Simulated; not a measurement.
**AlHO (singlet): correlated methods under varied settings at distance Al1–H3 = 1.417 Å**

Aim: run AlHO (singlet) at one geometry under a spread of methods and options, and see what each costs and gives.

Computed with an electronic-structure code, Gaussian basis. Level: the settings change from run to run.

24 further runs of the same task are left out: 6 for a known fault of the program, 2 for a mislabelled method, 9 that didn't finish, 7 set aside as unsound or not needed.

## Step 1: The system

The geometry derives from a PBE0/def2-TZVP stationary point (not a proven minimum). One bond is set to the value named and the two fragments are kept rigid.

3 atoms, charge 0, spin multiplicity 1.

Atoms are counted from 1 here; the program's logs count them from 0.

Bond lengths: Al1–O2 1.594 Å, Al1–H3 1.417 Å. Angles: O2–Al1–H3 180.0°.

## Step 2: HF/6-31G

Input file in.yaml:

```yaml
crystal:
  periodic: [false, false, false]
  atoms:
    - {symbol: Al, position_ang: [0.000000, 0.000000, 0.058916]}
    - {symbol: O, position_ang: [0.000000, 0.000000, -1.534832]}
    - {symbol: H, position_ang: [0.000000, 0.000000, 1.475916]}
basis:
  gaussian: {orbitals: 6-31G}
magnetization: {spin_polarized: false}
hamiltonian: {xc: hf}
output: {orbitals: {seedname: orbitals}}
```

The run is started by

```sh
$ dft run in.yaml --threads 1 --pin off --events-out ev --progress --plain --max-ram 2393MiB
```

The program printed:

```text
Functional definition: HF
  name "HF"
  cite "Fock, Z. Phys. 61, 126 (1930) doi:10.1007/BF01340294"
  parent pbe
  exchange = exact_x
  correlation = 0
248 factors; integrals over basis functions are off by at most 1.0e-4 eV
mean field evaluation 1: about -8625.8975 eV, gradient 5.2e1 eV
mean field evaluation 2: about -8625.9016 eV, gradient 5.2e1 eV
mean field evaluation 4: about -8632.4458 eV, gradient 3.6e0 eV
mean field evaluation 8: about -8632.5012 eV, gradient 9.8e-2 eV
mean field -8632.50132180 eV, -317.2385722567 hartree, gradient 6.2e-5 eV, S^2 0.000000; 0 other end points of the search recorded, 0 dependent functions left out
reference -8632.50132180 eV, -317.2385722567 hartree; 11, 11 occupied and 13, 13 virtual orbitals, 248 factors
Total energy: -8632.50132180 eV, -317.2385722567 hartree
```

Run time: 0.12 s. Hardware: 1 thread of Arm Neoverse V1, shared host.

## Step 3: CCSD on RHF/6-31G

in.yaml: that of step 2 with these lines changed.

```diff
@@ -9,3 +9,4 @@
 magnetization: {spin_polarized: false}
-hamiltonian: {xc: hf}
-output: {orbitals: {seedname: orbitals}}
+hamiltonian: {pseudopotentials: {relativity: scalar}}
+correlation: {method: ccsd, electrons: outside_noble_gas}
+accuracy: high
```

The command is unchanged.

The program printed:

```text
Functional definition: HF
  name "HF"
  cite "Fock, Z. Phys. 61, 126 (1930) doi:10.1007/BF01340294"
  parent pbe
  exchange = exact_x
  correlation = 0
471 factors; integrals over basis functions are off by at most 2.5e-9 eV
mean field evaluation 1: about -8638.0130 eV, gradient 5.2e1 eV
mean field evaluation 2: about -8638.0177 eV, gradient 5.2e1 eV
mean field evaluation 4: about -8644.5630 eV, gradient 3.5e0 eV
mean field evaluation 8: about -8644.6184 eV, gradient 9.5e-2 eV
mean field evaluation 16: about -8644.6185 eV, gradient 1.9e-8 eV
mean field -8644.61852924 eV, -317.6838714168 hartree, gradient 1.9e-8 eV, S^2 0.000000; 0 other end points of the search recorded, 0 dependent functions left out
6 core orbitals not correlated: weight in the atoms' cores, before any rotation towards them, 1.000 or more for the frozen orbitals, at most 0.000 for the correlated occupied ones
reference -8644.61852924 eV, -317.6838714168 hartree; 5, 5 occupied and 13, 13 virtual orbitals, 471 factors
second order -5.32189378 eV of doubles, -0.00000000 eV of singles
cycle   1  -4.56569961 eV  change    7.6e-1 eV  update   1.9e-1
cycle   2  -5.04023761 eV  change   -4.7e-1 eV  update   1.0e-1
cycle   3  -5.15517637 eV  change   -1.1e-1 eV  update   3.7e-2
cycle   4  -5.14848657 eV  change    6.7e-3 eV  update   7.6e-3
cycle   5  -5.14655242 eV  change    1.9e-3 eV  update   2.8e-3
cycle   6  -5.14904979 eV  change   -2.5e-3 eV  update   1.4e-3
cycle   7  -5.14858434 eV  change    4.7e-4 eV  update   5.5e-4
cycle   8  -5.14837486 eV  change    2.1e-4 eV  update   2.8e-4
cycle   9  -5.14857031 eV  change   -2.0e-4 eV  update   9.6e-5
cycle  10  -5.14854277 eV  change    2.8e-5 eV  update   2.5e-5
cycle  11  -5.14853494 eV  change    7.8e-6 eV  update   8.5e-6
cycle  12  -5.14853671 eV  change   -1.8e-6 eV  update   4.2e-6
cycle  13  -5.14854127 eV  change   -4.6e-6 eV  update   1.0e-6
cycle  14  -5.14854082 eV  change    4.5e-7 eV  update   3.1e-7
cycle  15  -5.14854108 eV  change   -2.6e-7 eV  update   1.3e-7
cycle  16  -5.14854119 eV  change   -1.1e-7 eV  update   4.2e-8
cycle  17  -5.14854077 eV  change    4.2e-7 eV  update   1.1e-7
cycle  18  -5.14854073 eV  change    3.4e-8 eV  update   3.8e-8
cycle  19  -5.14854067 eV  change    6.3e-8 eV  update   2.1e-8
cycle  20  -5.14854066 eV  change    1.4e-8 eV  update   7.5e-9
cycle  21  -5.14854066 eV  change    1.7e-9 eV  update   3.0e-9
cycle  22  -5.14854065 eV  change    1.8e-9 eV  update   1.3e-9
cycle  23  -5.14854065 eV  change   5.1e-10 eV  update  7.4e-10
Total energy: -8649.76706990 eV, -317.8730767961 hartree
Relativity: scalar
```

Run time: 0.36 s. Hardware: 1 thread of Arm Neoverse V1, shared host.

From the report: correlation -5.1485 eV; T1 0.040; largest double amplitude 0.07.

## Step 4: MRCISD+Q(4,4)/6-31G

Input file in.yaml:

```yaml
crystal:
  periodic: [false, false, false]
  atoms:
    - {symbol: Al, position_ang: [0.000000, 0.000000, 0.058916]}
    - {symbol: O, position_ang: [0.000000, 0.000000, -1.534832]}
    - {symbol: H, position_ang: [0.000000, 0.000000, 1.475916]}
basis:
  gaussian: {orbitals: 6-31G, point_charges: [{charge: -0.50, position_ang: [3.698, 0.990, -0.021]}]}
correlation: {method: fic_mrcisd_q, electrons: valence, active_space: {window: {electrons: 4, orbitals: 4}}}
```

The command is unchanged.

The program printed:

```text
Functional definition: HF
  name "HF"
  cite "Fock, Z. Phys. 61, 126 (1930) doi:10.1007/BF01340294"
  parent pbe
  exchange = exact_x
  correlation = 0
248 factors; integrals over basis functions are off by at most 1.0e-4 eV
mean field evaluation 1: about -8626.1059 eV, gradient 5.2e1 eV
mean field evaluation 2: about -8626.1101 eV, gradient 5.2e1 eV
mean field evaluation 4: about -8632.6394 eV, gradient 3.6e0 eV
mean field evaluation 8: about -8632.6946 eV, gradient 1.0e-1 eV
mean field -8632.69477586 eV, -317.2456815622 hartree, gradient 2.2e-6 eV, S^2 0.000000; 0 other end points of the search recorded, 0 dependent functions left out
reference -8632.69477586 eV, -317.2456815622 hartree; 11, 11 occupied and 13, 13 virtual orbitals, 248 factors
state -8634.58552169 eV, -317.3151651898 hartree
contracted CI cycle   1: correlation 0.00000000 eV, 0.0000000000 hartree, residual 1.55e1 eV
contracted CI cycle   2: correlation -2.94040229 eV, -0.1080577912 hartree, residual 3.72e0 eV
contracted CI cycle   3: correlation -3.21558553 eV, -0.1181705886 hartree, residual 1.52e0 eV
contracted CI cycle   4: correlation -3.25990784 eV, -0.1197994036 hartree, residual 6.48e-1 eV
contracted CI cycle   5: correlation -3.26931637 eV, -0.1201451605 hartree, residual 3.01e-1 eV
contracted CI cycle   6: correlation -3.27107455 eV, -0.1202097725 hartree, residual 1.29e-1 eV
contracted CI cycle   7: correlation -3.27140881 eV, -0.1202220565 hartree, residual 6.38e-2 eV
contracted CI cycle   8: correlation -3.27147580 eV, -0.1202245182 hartree, residual 3.31e-2 eV
contracted CI cycle   9: correlation -3.27150100 eV, -0.1202254442 hartree, residual 1.92e-2 eV
contracted CI cycle  10: correlation -3.27150982 eV, -0.1202257682 hartree, residual 1.02e-2 eV
contracted CI cycle  11: correlation -3.27151237 eV, -0.1202258620 hartree, residual 5.24e-3 eV
contracted CI cycle  12: correlation -3.27151300 eV, -0.1202258852 hartree, residual 2.55e-3 eV
contracted CI cycle  13: correlation -3.27151313 eV, -0.1202258901 hartree, residual 1.20e-3 eV
state -8634.58552169 eV, -317.3151651898 hartree; corrected -8638.08720618 eV, -317.4438497212 hartree
Total energy: -8638.08720618 eV, -317.4438497212 hartree
```

It took 0.54 s on 1 thread of Arm Neoverse V1, shared host.

From the report: 36 determinants; active occupations 1.95, 1.95, 0.05, 0.05.

## Step 5: CASSCF(8,5)/6-31G

Input file in.yaml:

```yaml
crystal:
  periodic: [false, false, false]
  atoms:
    - {symbol: Al, position_ang: [0.000000, 0.000000, 0.058916]}
    - {symbol: O, position_ang: [0.000000, 0.000000, -1.534832]}
    - {symbol: H, position_ang: [0.000000, 0.000000, 1.475916]}
basis:
  gaussian: {orbitals: 6-31G, fitting: {mean_field: def2-universal-jkfit}}
correlation: {active_space: {window: {electrons: 8, orbitals: 5}, states: [{multiplicity: 1, weights: [0.5, 1]}, {multiplicity: 3, weights: [1]}], root: 0}}
accuracy: high
scf: {lower_state_search: full}
output: {forces: true}
```

The command is unchanged.

The program printed:

```text
Functional definition: HF
  name "HF"
  cite "Fock, Z. Phys. 61, 126 (1930) doi:10.1007/BF01340294"
  parent pbe
  exchange = exact_x
  correlation = 0
223 factors; integrals over basis functions are off by at most 5.1e-2 eV
mean field evaluation 1: about -8625.9003 eV, gradient 5.2e1 eV
mean field evaluation 2: about -8617.1978 eV, gradient 8.4e1 eV
mean field evaluation 4: about -8632.4983 eV, gradient 5.2e-1 eV
mean field -8632.50038138 eV, -317.2385376968 hartree, gradient 9.4e-9 eV, S^2 0.000000; 0 other end points of the search recorded, 0 dependent functions left out
reference -8632.50038138 eV, -317.2385376968 hartree; 11, 11 occupied and 13, 13 virtual orbitals, 223 factors
state -8632.53409165 eV, -317.2397765262 hartree
state -8629.54060917 eV, -317.1297680741 hartree
state -8630.00528881 eV, -317.1468447362 hartree
the calculation of the forces begins
WARN: the results are in doubt because the forces break the atoms' symmetry
Total energy: -8632.53409165 eV, -317.2397765262 hartree
Atom 0 at     0.000000     0.000000     0.058916 Å, force     1.655094     0.000028     0.863758 eV/Å
Atom 1 at     0.000000     0.000000    -1.534832 Å, force    -0.778966    -0.000013    -3.327031 eV/Å
Atom 2 at     0.000000     0.000000     1.475916 Å, force    -0.876129    -0.000015     2.463273 eV/Å
Dipole moment:    -0.282883    -0.000005     0.804709 e Å
In doubt: the forces break the atoms' symmetry
```

Wall time 0.45 s (1 thread of Arm Neoverse V1, shared host).

From the report: 25 determinants; active occupations (of the averaged states) 2.00, 2.00, 1.60, 1.53, 0.87. Mind the lines of doubt at the end of the log.

## Step 6: CISDT/STO-3G

Input file in.yaml:

```yaml
crystal:
  periodic: [false, false, false]
  atoms:
    - {symbol: Al, position_ang: [0.000000, 0.000000, 0.058916]}
    - {symbol: O, position_ang: [0.000000, 0.000000, -1.534832]}
    - {symbol: H, position_ang: [0.000000, 0.000000, 1.475916]}
basis:
  gaussian: {orbitals: STO-3G, fitting: {mean_field: def2-universal-jkfit}}
correlation: {active_space: {ras: {orbitals: [5, 0, 4], electrons: 10, max_holes: 3, max_particles: 3}, fixed_orbitals: true}}
scf: {lower_state_search: light}
```

Launched as before.

The program printed:

```text
Functional definition: HF
  name "HF"
  cite "Fock, Z. Phys. 61, 126 (1930) doi:10.1007/BF01340294"
  parent pbe
  exchange = exact_x
  correlation = 0
223 factors; integrals over basis functions are off by at most 7.0e-3 eV
mean field evaluation 1: about -8519.1732 eV, gradient 3.8e1 eV
mean field evaluation 2: about -8509.2006 eV, gradient 8.2e1 eV
mean field evaluation 4: about -8526.3167 eV, gradient 1.0e0 eV
mean field evaluation 8: about -8526.3229 eV, gradient 2.3e-6 eV
mean field -8526.32287793 eV, -313.3365864149 hartree, gradient 2.3e-6 eV, S^2 0.000000; 0 other end points of the search recorded, 0 dependent functions left out
reference -8526.32287793 eV, -313.3365864149 hartree; 11, 11 occupied and 4, 4 virtual orbitals, 223 factors
state -8530.00128197 eV, -313.4717652697 hartree
Total energy: -8530.00128197 eV, -313.4717652697 hartree
```

Run time: 0.15 s. Hardware: 1 thread of Arm Neoverse V1, shared host.

From the report: 791 determinants.

## Step 7: BCCD(T) on UHF/6-31G

Input file in.yaml:

```yaml
crystal:
  periodic: [false, false, false]
  atoms:
    - {symbol: Al, position_ang: [0.000000, 0.000000, 0.058916]}
    - {symbol: O, position_ang: [0.000000, 0.000000, -1.534832]}
    - {symbol: H, position_ang: [0.000000, 0.000000, 1.475916]}
basis:
  gaussian: {orbitals: 6-31G}
magnetization: {spin_polarized: true, initial_magnetization: 0}
correlation: {method: bccd_t, electrons: outside_noble_gas}
accuracy: high
```

Launched as before.

The program printed:

```text
Functional definition: HF
  name "HF"
  cite "Fock, Z. Phys. 61, 126 (1930) doi:10.1007/BF01340294"
  parent pbe
  exchange = exact_x
  correlation = 0
471 factors; integrals over basis functions are off by at most 2.5e-9 eV
mean field evaluation 1: about -8625.8963 eV, gradient 3.7e1 eV
mean field evaluation 2: about -8625.9010 eV, gradient 3.7e1 eV
mean field evaluation 4: about -8632.4457 eV, gradient 2.5e0 eV
mean field evaluation 8: about -8632.5015 eV, gradient 2.8e-4 eV
mean field evaluation 16: about -8625.8963 eV, gradient 3.7e1 eV
mean field evaluation 32: about -8629.7060 eV, gradient 8.0e-8 eV
mean field evaluation 64: about -8632.4024 eV, gradient 1.0e0 eV
mean field evaluation 96: about -8632.2855 eV, gradient 1.0e0 eV
mean field evaluation 128: about -8629.7188 eV, gradient 2.0e-3 eV
mean field evaluation 160: about -8629.7056 eV, gradient 1.9e-1 eV
mean field evaluation 192: about -8629.7188 eV, gradient 4.4e-4 eV
mean field evaluation 224: about -8625.3068 eV, gradient 1.1e0 eV
mean field evaluation 256: about -8624.7070 eV, gradient 3.6e0 eV
mean field evaluation 288: about -8632.5015 eV, gradient 2.6e-4 eV
mean field evaluation 320: about -8632.1828 eV, gradient 1.1e0 eV
mean field evaluation 352: about -8629.7060 eV, gradient 5.8e-3 eV
mean field evaluation 384: about -8620.7347 eV, gradient 3.0e1 eV
mean field evaluation 416: about -8629.7060 eV, gradient 8.9e-3 eV
mean field evaluation 448: about -8629.7060 eV, gradient 2.3e-3 eV
mean field evaluation 480: about -8632.4539 eV, gradient 1.5e0 eV
mean field evaluation 512: about -8619.9954 eV, gradient 1.2e1 eV
mean field evaluation 544: about -8632.4146 eV, gradient 6.3e-1 eV
mean field evaluation 576: about -8629.7060 eV, gradient 1.9e-2 eV
mean field evaluation 608: about -8629.7094 eV, gradient 5.3e-1 eV
mean field evaluation 640: about -8631.2258 eV, gradient 4.4e0 eV
mean field evaluation 672: about -8629.7060 eV, gradient 4.6e-4 eV
mean field -8632.50148074 eV, -317.2385780974 hartree, gradient 2.8e-8 eV, S^2 0.000000; 10 other end points of the search recorded, 0 dependent functions left out
determinant -8632.50148074 eV, -317.2385780974 hartree, with singles and doubles -8637.64487120 eV, -317.4275942107 hartree
determinant -8629.71883242 eV, -317.1363176578 hartree, with singles and doubles -8633.06811612 eV, -317.2594015636 hartree
determinant -8629.70602622 eV, -317.1358470387 hartree, with singles and doubles -8633.26198667 eV, -317.2665261751 hartree
6 core orbitals not correlated: weight in the atoms' cores, before any rotation towards them, 1.000 or more for the frozen orbitals, at most 0.000 for the correlated occupied ones
reference -8632.50148074 eV, -317.2385780974 hartree; 5, 5 occupied and 13, 13 virtual orbitals, 471 factors
second order -5.31659822 eV of doubles, -0.00000000 eV of singles
cycle   1  -5.00644864 eV  change    1.4e-1 eV  update   5.3e-2
cycle   2  -5.04241625 eV  change   -3.6e-2 eV  update   2.3e-2
cycle   3  -5.06341242 eV  change   -2.1e-2 eV  update   6.0e-3
cycle   4  -5.05349099 eV  change    9.9e-3 eV  update   2.2e-3
cycle   5  -5.05338843 eV  change    1.0e-4 eV  update   6.3e-4
cycle   6  -5.05360024 eV  change   -2.1e-4 eV  update   2.0e-4
cycle   7  -5.05360204 eV  change   -1.8e-6 eV  update   1.2e-4
cycle   8  -5.05353031 eV  change    7.2e-5 eV  update   4.5e-5
cycle   9  -5.05352979 eV  change    5.1e-7 eV  update   2.4e-5
cycle  10  -5.05354554 eV  change   -1.6e-5 eV  update   7.1e-6
cycle  11  -5.05354425 eV  change    1.3e-6 eV  update   2.0e-6
cycle  12  -5.05354537 eV  change   -1.1e-6 eV  update   6.7e-7
cycle  13  -5.05354582 eV  change   -4.5e-7 eV  update   2.4e-7
cycle  14  -5.05354606 eV  change   -2.4e-7 eV  update   9.3e-8
cycle  15  -5.05354469 eV  change    1.4e-6 eV  update   1.7e-7
cycle  16  -5.05354501 eV  change   -3.2e-7 eV  update   1.1e-7
cycle  17  -5.05354497 eV  change    3.9e-8 eV  update   3.0e-8
cycle  18  -5.05354493 eV  change    3.4e-8 eV  update   1.1e-8
cycle  19  -5.05354494 eV  change   -1.7e-9 eV  update   3.9e-9
cycle  20  -5.05354493 eV  change    2.3e-9 eV  update   1.7e-9
cycle  21  -5.05354493 eV  change  -4.8e-11 eV  update   1.1e-9
perturbative correction -0.38004779 eV, -0.0139664987 hartree
Total energy: -8637.93507346 eV, -317.4382589471 hartree
```

Run time: 1.8 s. Hardware: 1 thread of Arm Neoverse V1, shared host.

From the report: ⟨S²⟩ of the determinant 0.000 (pure singlet: 0.00); correlation -5.4336 eV; largest double amplitude 0.07.

## Step 8: CCSD(T) on UHF/6-31G*

in.yaml: that of step 7 with these lines changed.

```diff
@@ -7,5 +7,5 @@
 basis:
-  gaussian: {orbitals: 6-31G}
+  gaussian: {orbitals: "6-31G*"}
 magnetization: {spin_polarized: true, initial_magnetization: 0}
-correlation: {method: bccd_t, electrons: outside_noble_gas}
-accuracy: high
+correlation: {method: ccsd_t, electrons: outside_noble_gas}
+output: {forces: true}
```

Same command.

The program printed:

```text
Functional definition: HF
  name "HF"
  cite "Fock, Z. Phys. 61, 126 (1930) doi:10.1007/BF01340294"
  parent pbe
  exchange = exact_x
  correlation = 0
322 factors; integrals over basis functions are off by at most 8.4e-4 eV
mean field evaluation 1: about -8627.5093 eV, gradient 3.7e1 eV
mean field evaluation 2: about -8627.5224 eV, gradient 3.7e1 eV
mean field evaluation 4: about -8633.9023 eV, gradient 3.0e0 eV
mean field evaluation 8: about -8633.9774 eV, gradient 1.1e-1 eV
mean field evaluation 16: about -8633.9411 eV, gradient 4.7e-1 eV
mean field evaluation 32: about -8631.1092 eV, gradient 2.5e-1 eV
mean field evaluation 64: about -8633.5233 eV, gradient 2.5e0 eV
mean field evaluation 96: about -8631.0949 eV, gradient 9.7e-1 eV
mean field evaluation 128: about -8631.0067 eV, gradient 2.2e0 eV
mean field evaluation 160: about -8628.2877 eV, gradient 8.1e0 eV
mean field evaluation 192: about -8631.1014 eV, gradient 5.9e-1 eV
mean field evaluation 224: about -8631.9284 eV, gradient 7.6e0 eV
mean field evaluation 256: about -8626.7612 eV, gradient 1.1e0 eV
mean field evaluation 288: about -8630.6504 eV, gradient 1.1e1 eV
mean field evaluation 320: about -8620.2204 eV, gradient 1.8e1 eV
mean field evaluation 352: about -8633.5611 eV, gradient 1.4e0 eV
mean field evaluation 384: about -8631.1145 eV, gradient 2.9e-3 eV
mean field evaluation 416: about -8631.1145 eV, gradient 2.1e-2 eV
mean field evaluation 448: about -8631.1054 eV, gradient 5.1e-1 eV
mean field evaluation 480: about -8628.1102 eV, gradient 1.9e1 eV
mean field evaluation 512: about -8631.1128 eV, gradient 2.0e-1 eV
mean field evaluation 544: about -8630.0658 eV, gradient 9.7e-4 eV
mean field evaluation 576: about -8633.9776 eV, gradient 1.7e-2 eV
mean field evaluation 608: about -8631.3005 eV, gradient 5.4e-2 eV
mean field evaluation 640: about -8622.0997 eV, gradient 2.2e1 eV
mean field evaluation 672: about -8631.4070 eV, gradient 7.1e0 eV
mean field evaluation 704: about -8631.3005 eV, gradient 7.8e-2 eV
mean field evaluation 736: about -8631.1143 eV, gradient 7.0e-2 eV
mean field evaluation 768: about -8631.0904 eV, gradient 1.1e-1 eV
mean field -8633.97761704 eV, -317.2928251061 hartree, gradient 4.8e-6 eV, S^2 0.000000; 10 other end points of the search recorded, 0 dependent functions left out
determinant -8633.97761704 eV, -317.2928251061 hartree, with singles and doubles -8640.93034139 eV, -317.5483330131 hartree
determinant -8631.30062501 eV, -317.1944474633 hartree, with singles and doubles -8636.75348595 eV, -317.3948364069 hartree
determinant -8631.11448635 eV, -317.1876069939 hartree, with singles and doubles -8636.41560592 eV, -317.3824195446 hartree
6 core orbitals not correlated: weight in the atoms' cores, before any rotation towards them, 1.000 or more for the frozen orbitals, at most 0.000 for the correlated occupied ones
reference -8633.97761704 eV, -317.2928251061 hartree; 5, 5 occupied and 25, 25 virtual orbitals, 322 factors
second order -6.94611042 eV of doubles, -0.00000000 eV of singles
cycle   1  -6.95241192 eV  change    3.1e-4 eV  update   9.5e-4
cycle   2  -6.95258655 eV  change   -1.7e-4 eV  update   4.5e-4
cycle   3  -6.95221302 eV  change    3.7e-4 eV  update   3.2e-4
cycle   4  -6.95247447 eV  change   -2.6e-4 eV  update   7.0e-5
cycle   5  -6.95254184 eV  change   -6.7e-5 eV  update   4.4e-5
cycle   6  -6.95255188 eV  change   -1.0e-5 eV  update   1.9e-5
cycle   7  -6.95252921 eV  change    2.3e-5 eV  update   8.5e-6
cycle   8  -6.95253239 eV  change   -3.2e-6 eV  update   3.3e-6
cycle   9  -6.95253113 eV  change    1.3e-6 eV  update   6.3e-7
perturbative correction -0.28390396 eV, -0.0104332780 hartree
the calculation of the forces begins
Total energy: -8641.21405213 eV, -317.5587591906 hartree
Atom 0 at     0.000000     0.000000     0.058916 Å, force    -0.000000    -0.000000    -1.967848 eV/Å
Atom 1 at     0.000000     0.000000    -1.534832 Å, force    -0.000000     0.000000    -1.303896 eV/Å
Atom 2 at     0.000000     0.000000     1.475916 Å, force     0.000000     0.000000     3.271744 eV/Å
Dipole moment:    -0.000000     0.000000     0.862563 e Å
```

Wall time 3.4 s (1 thread of Arm Neoverse V1, shared host).

From the report: ⟨S²⟩ of the determinant 0.000 (pure singlet: 0.00); correlation -7.2364 eV; T1 0.036; largest double amplitude 0.06.

(Part 1 of 2 ends here.)
